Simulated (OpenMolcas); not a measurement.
**CH (SMILES [CH]) at 6 levels**

Aim: a comparison of 6 runs (UHF/6-31G**, UB3LYP/6-31G**, UPBE/6-31G**, USVWN5/6-31G**, ROMP2/6-31G**, ROCCSD(T)/6-31G**) of CH. 

Program for the calculation: OpenMolcas 26.06.

2 further runs of the same task are left out: 2 that didn't finish.

**Experimental background.**

**Q: What was measured, and how?**

A: Both sources treat gas-phase CH. One fits rovibronic lines from laboratory and stellar spectra together [1]. The other records the C²Σ⁺–X²Π bands by pulsed cavity ring-down spectroscopy in a supersonic acetylene/argon slit-jet plasma, and fits them jointly with earlier lines [2]. Uncertainties on the fitted constants are one standard deviation. Values are for ¹²CH unless ¹³CH is named.

**Q: How long is the bond?**

A: In the X²Π ground state the equilibrium length is 1.1198 Å [1]. It is 1.1037 Å in A²Δ and 1.1637 Å in B²Σ⁻ [1]; the last appears to rest on two fitted levels, v = 0 and 1.

For C²Σ⁺ the sources disagree: 1.12777 Å [1] against 1.115798 ± 0.000017 Å [2]. The second is consistent with the equilibrium rotational constant of 14.5634 ± 0.0004 cm⁻¹ [2]. The first is the length that follows from the v = 0 constant, so it appears to be an r₀ value listed as r_e, and the shorter length is the one to compare with a computed minimum.

**Q: What are the rotational constants of the individual levels?**

A: For v = 0 they are 14.19225 ± 0.00006 cm⁻¹ in X²Π, 14.57906 ± 0.00006 cm⁻¹ in A²Δ and 12.6403 ± 0.0002 cm⁻¹ in B²Σ⁻ [1]. Ground-state ¹³CH has 14.1084 ± 0.0001 cm⁻¹ [1].

For C²Σ⁺, v = 0, the two fits give 14.25572 ± 0.00009 cm⁻¹ [1] and 14.25556 ± 0.00004 cm⁻¹ [2], the latter from a larger set of lines. The constant falls to 13.5144 ± 0.0003 cm⁻¹ in v = 1 and 12.6058 ± 0.0004 cm⁻¹ in v = 2 [2].

**Q: What are the vibrational frequencies?**

A: The ground-state fundamental lies at 2732.979 ± 0.001 cm⁻¹, and at 2725.167 ± 0.002 cm⁻¹ in ¹³CH [1]. The harmonic frequency of the ground state is 2860.92 cm⁻¹ [1]. Anharmonicity thus lowers the fundamental by 128 cm⁻¹, and a harmonic calculation is to be set against the higher figure.

The harmonic frequency is 2923.38 cm⁻¹ in A²Δ [1]. In C²Σ⁺ it is 2853.17 cm⁻¹ [1] or 2853.42 ± 0.03 cm⁻¹ [2].

**Q: What are the electronic and dissociation energies?**

A: Measured between potential minima, A²Δ lies 23148.74 cm⁻¹ above the ground state [1]. C²Σ⁺ lies 31809.64 cm⁻¹ [1] or 31809.54 ± 0.01 cm⁻¹ [2] above it. The C–X origin between the v = 0 levels is at 31791.6484 ± 0.0006 cm⁻¹ [2].

The spin-orbit constant for v = 0 is 28.143 ± 0.008 cm⁻¹ in ground-state ¹³CH and −1.102 ± 0.001 cm⁻¹ in A²Δ of ¹²CH [1].

The ground-state well depth D_e is 29374 ± 10 cm⁻¹, quoted from earlier work [1]. The dissociation energy from the lowest level, D₀, is given as 27960 ± 10 cm⁻¹ [1]. The two differ by the zero-point energy and do not appear to be independent determinations.

Sources

[1] "CH in stellar atmospheres: an extensive linelist" (2014, arXiv:1410.4005)
[2] "Cavity Ring-down UV spectroscopy of the C$^2\Sigma^+$-X$^2\Pi$ electronic transition of CH" (2019, arXiv:1905.00251)

This is context; the session makes no direct comparison.

**1. The molecule**

CH: 2 atoms, total charge 0, spin state doublet. As SMILES, `[CH]`. The C1–H2 distance was set to 1.964 Å, away from the relaxed value.

**2. The energy at UHF/6-31G(d,p) (spherical functions) (run 1)**

Contents of job.input:

```
* CH Hartree-Fock
&GATEWAY
BasLib = $CurrDir
Coord
2
angstrom
C        0.000000       0.000000      -0.845900
H        0.000000       0.000000       1.118400
Basis = 6-31Gss
Group = NoSym
&SEWARD
&SCF
UHF
Spin = 2
Thresholds = 1e-10 1e-07 1e-07 1e-05
PrOrbitals = 1 1
```

The basis set 6-31G** is read from a file made from the Basis Set Exchange's data (not shown).

On the command line:

```console
$ export MOLCAS_MEM=1860
$ pymolcas job.input > job.log
```

The log of the run:

```text
--- Start Module: gateway ---
[...]
--- Stop Module: gateway /rc=_RC_ALL_IS_WELL_ ---
--- Start Module: seward ---
[...]
      Basis functions           19
--- Stop Module: seward /rc=_RC_ALL_IS_WELL_ ---
--- Start Module: scf ---
[...]
       Convergence after  29 Iterations
[...]
::    Total SCF energy                                -38.1855821597
[...]
      Total spin, S                                     0.8168895260
[...]
      Total electronic charge=    7.000000
      Total            charge=   -0.000000
[...]
      Dipole Moment (debye):
      Origin of the operator (angstrom)=    0.0000    0.0000   -0.6937
                   X=  5.8340E-16               Y= -8.2345E-16               Z= -1.1462E-01           Total=  1.1462E-01
      Quadrupole Moment (debye*angstrom):
[...]
--- Stop Module: scf /rc=_RC_ALL_IS_WELL_ ---
[...]
```

Wall time 1.9 s (1 thread of Arm Neoverse V2, shared host); peak memory 0.37 GiB.

**3. The energy at UB3LYP/6-31G(d,p) (spherical functions) (run 2)**

Contents of job.input:

```
* CH Kohn-Sham DFT

&GATEWAY
  BasLib = $CurrDir
  Coord
  2
  angstrom
  C        0.000000       0.000000      -0.845900
  H        0.000000       0.000000       1.118400
  Basis = 6-31Gss
  Group = NoSym

&SEWARD
  GridInput
  Grid=UltraFine
  End of Grid

&SCF
  UHF
  Spin = 2
  KSDFT = B3LYP
  Thresholds = 1e-10 1e-07 1e-07 1e-05
  PrOrbitals = 1 1
```

The basis set 6-31G** is read from a file made from the Basis Set Exchange's data (not shown).

On the command line:

```console
$ export MOLCAS_MEM=1860
$ pymolcas job.input > job.log
```

The log of the run:

```text
--- Start Module: gateway ---
[...]
--- Stop Module: gateway /rc=_RC_ALL_IS_WELL_ ---
--- Start Module: seward ---
[...]
      Basis functions           19
--- Stop Module: seward /rc=_RC_ALL_IS_WELL_ ---
--- Start Module: scf ---
[...]
       Convergence after  15 Iterations
[...]
::    Total KS-DFT energy                             -38.3844038295
[...]
      Total spin, S                                     0.6035446843
[...]
      Total electronic charge=    7.000000
      Total            charge=   -0.000000
[...]
      Dipole Moment (debye):
      Origin of the operator (angstrom)=    0.0000    0.0000   -0.6937
                   X=  5.8273E-16               Y=  5.9489E-16               Z= -2.7527E-01           Total=  2.7527E-01
      Quadrupole Moment (debye*angstrom):
[...]
--- Stop Module: scf /rc=_RC_ALL_IS_WELL_ ---
[...]
```

Wall time 4.2 s (1 thread of Arm Neoverse V2, shared host); peak memory 0.37 GiB.

Runs 3 to 4 aren't shown in full; the table further down has their settings and results.

**4. A single-point energy at ROMP2/6-31G(d,p) (spherical functions) (run 5)**

Contents of job.inp:

```
* CH ROMP2

&GATEWAY
  BasLib=$CurrDir
  Coord
  2
  angstrom
  C        0.000000       0.000000      -0.845900
  H        0.000000       0.000000       1.118400
  Basis=6-31Gss
  Group=NoSym

&SEWARD

&SCF
  UHF
  Spin=2
  Thresholds=1e-10 1e-07 1e-07 1e-05
  PrOrbitals=1 1

&RASSCF
  FileOrb=$Project.UnaOrb
  Spin=2
  Nactel=1 0 0
  Inactive=3
  Ras2=1
  OutOrbitals=Canonical
  OrbListing=Nothing

&CASPT2
  IPEA=0.0
  Frozen=1
```

The basis set 6-31G** is read from a file made from the Basis Set Exchange's data (not shown).

On the command line:

```console
$ export MOLCAS_MEM=1860
$ pymolcas job.inp > job.log
```

The log of the run:

```text
--- Start Module: gateway ---
[...]
--- Stop Module: gateway /rc=_RC_ALL_IS_WELL_ ---
[...]
      Basis functions           19
[...]
       Convergence after  29 Iterations
[...]
::    Total SCF energy                                -38.1855821597
[...]
      Total spin, S                                     0.8168895260
[...]
--- Start Module: rasscf ---
[...]
      Number of active orbitals                  1
[...]
      Spin quantum number                      0.5
[...]
      Active orbitals                            1
[...]
      Number of CSFs                             1
[...]
      Number of root(s) required                 1
[...]
      Convergence after 10 iterations
[...]
      printout of CI-coefficients larger than  0.05 for root  1
      energy=     -38.141192
      conf/sym  1     Coeff  Weight
             1  u   1.00000 1.00000
      Natural orbitals and occupation numbers for root  1
      sym 1:   1.000000
      ************************************************************************************************************************
      *                                                    Final results                                                     *
[...]
::    RASSCF root number  1 Total energy:    -38.14119198
[...]
      Total electronic charge=    7.000000
      Total            charge=   -0.000000
[...]
      Dipole Moment (debye):
      Origin of the operator (angstrom)=    0.0000    0.0000   -0.6937
                   X=  5.9091E-14               Y=  4.0260E-13               Z= -5.7911E-01           Total=  5.7911E-01
      Quadrupole Moment (debye*angstrom):
[...]
--- Stop Module: rasscf /rc=_RC_ALL_IS_WELL_ ---
--- Start Module: caspt2 ---
[...]
      E2 (Variational):          -0.0976002053
      Total energy:             -38.2387921859
[...]
      Reference weight:           0.94515
[...]
::    CASPT2 Root  1     Total energy:    -38.23879219
[...]
```

Run time: 2.6 s. Hardware: 1 thread of Arm Neoverse V2, shared host; peak memory 0.37 GiB.

**5. The energy at ROCCSD(T)/6-31G(d,p) (spherical functions) (run 6)**

Contents of job.input:

```
&GATEWAY
 BasLib=$CurrDir
 Coord
 2
 angstrom
 C        0.000000       0.000000      -0.845900
 H        0.000000       0.000000       1.118400
 Basis=6-31Gss
 Group=NoSym

&SEWARD

&SCF
 UHF
 Spin=2
 Thresholds=1e-10 1e-07 1e-07 1e-05
 PrOrbitals=1 1

&RASSCF
 FileOrb=$Project.UnaOrb
 Spin=2
 Nactel=1 0 0
 Inactive=3
 Ras2=1
 OutOrbitals=Canonical
 OrbListing=Nothing

&MOTRA
 JobIph
 Frozen=1

&CCSDT
 CCT
 Triples=3
 Iterations=80
 Accuracy=1e-08
 Extrapolation=5 4
```

The basis set 6-31G** is read from a file made from the Basis Set Exchange's data (not shown).

On the command line:

```console
$ export MOLCAS_MEM=1860
$ pymolcas job.input > job.log
```

The log of the run:

```text
--- Start Module: gateway ---
[...]
--- Stop Module: gateway /rc=_RC_ALL_IS_WELL_ ---
[...]
      Basis functions           19
[...]
       Convergence after  29 Iterations
[...]
::    Total SCF energy                                -38.1855821597
[...]
      Total spin, S                                     0.8168895260
[...]
      Number of active orbitals                  1
[...]
      Spin quantum number                      0.5
[...]
      Active orbitals                            1
[...]
      Number of CSFs                             1
[...]
      Number of root(s) required                 1
[...]
      Convergence after 10 iterations
[...]
      printout of CI-coefficients larger than  0.05 for root  1
      energy=     -38.141192
      conf/sym  1     Coeff  Weight
             1  u   1.00000 1.00000
      Natural orbitals and occupation numbers for root  1
      sym 1:   1.000000
      ************************************************************************************************************************
      *                                                    Final results                                                     *
[...]
::    RASSCF root number  1 Total energy:    -38.14119198
[...]
      Total electronic charge=    7.000000
      Total            charge=   -0.000000
[...]
      Dipole Moment (debye):
      Origin of the operator (angstrom)=    0.0000    0.0000   -0.6937
                   X=  5.9091E-14               Y=  4.0260E-13               Z= -5.7911E-01           Total=  5.7911E-01
      Quadrupole Moment (debye*angstrom):
[...]
--- Start Module: motra ---
[...]
--- Start Module: ccsdt ---
[...]
      Convergence after                    17  Iterations
      Total energy (diff) :     -38.27810411      -0.00000001
[...]
 METHOD                       : CCSD+T(CCSD)+<T3(1)WT1>+<T3(1)UT2> = CCSD(T)
[...]
       CCSD     =       -38.2781041054838
[...]
```

It took 2.6 s on 1 thread of Arm Neoverse V2, shared host; peak memory 0.37 GiB.

**6. All runs side by side**

```
run                                    level  integration grid  frozen core orbitals  energy (Eh)  dipole moment (D)  HOMO energy (eV)  LUMO energy (eV)  wall time
  1        UHF/6-31G** (spherical functions)                 –                     –   -38.185582               0.11            -11.82              1.26      1.9 s
  2     UB3LYP/6-31G** (spherical functions)         UltraFine                     –   -38.384404               0.28             -7.37             -4.19      4.2 s
  3       UPBE/6-31G** (spherical functions)         UltraFine                     –   -38.323581               0.27             -5.98             -5.44      4.2 s
  4     USVWN5/6-31G** (spherical functions)         UltraFine                     –   -37.983852               0.14             -5.84             -5.76      2.9 s
  5      ROMP2/6-31G** (spherical functions)                 –                     1   -38.238792                  –                 –                 –      2.6 s
  6  ROCCSD(T)/6-31G** (spherical functions)                 –                     1   -38.283143                  –                 –                 –      2.6 s
```

**7. Summary of results**

| quantity | value |
| --- | --- |
| run 6: total energy | -38.28314 Eh |
| run 6: (T) correction | -5.04 mEh |

What this shows: Over runs 1, 2, 3, 4 the dipole moment (its size) runs from 0.11 D (UHF/6-31G**) to 0.28 D (UB3LYP/6-31G**). Totals of different functionals can't be ranked against each other. Spin contamination of the reference: run 1 ⟨S²⟩ = 1.48, run 2 ⟨S²⟩ = 0.97. Where it is this large, the reference is a mixture of spin states, and values that rest on it are in doubt. All runs together took 18 s, the longest 4.2 s.
